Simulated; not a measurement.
With plane-wave PAW PBE, Cs in the bcc (W type) structure (Im-3m) relaxes to a = 6.163 Å. Cs has 8 nearest neighbours from 5.34 Å (cubic).

Electronic character: metallic (no gap).

An equation-of-state fit gives a bulk modulus of 1.9 GPa. The relaxed-ion elastic constants in GPa are C11 = 2.1, C12 = 1.8, C44 = 1.5. The elastic constants imply a Debye temperature near 40.1 K.

Measured, for comparison: a (Å) 6.039 [static lattice; 0 K; as given in Gábor I. Csonka, John P. Perdew, Adrienn Ruzsinszky et al., Physical Review B (2009), arXiv:0903.4037] against 6.163; B₀ (GPa) 2.1 [static lattice; 0 K; as given in H. Levämäki, M. P. J. Punkkinen, K. Kokko et al., Physical Review B (2014), arXiv:1402.3671] against 1.9; C11 (GPa) 2.6 [temperature not stated; as given in arXiv:1601.06701] against 2.1. The calculation is for a static lattice.

The PBE relaxation kept the symmetry of its start. As this level gives no gap, shear constants depend on the k-mesh and smearing (Fermi–Dirac, 0.1 eV here). Spin–orbit coupling is left out wherever it is not named.

Potentials: the later of the program's two PAW sets.
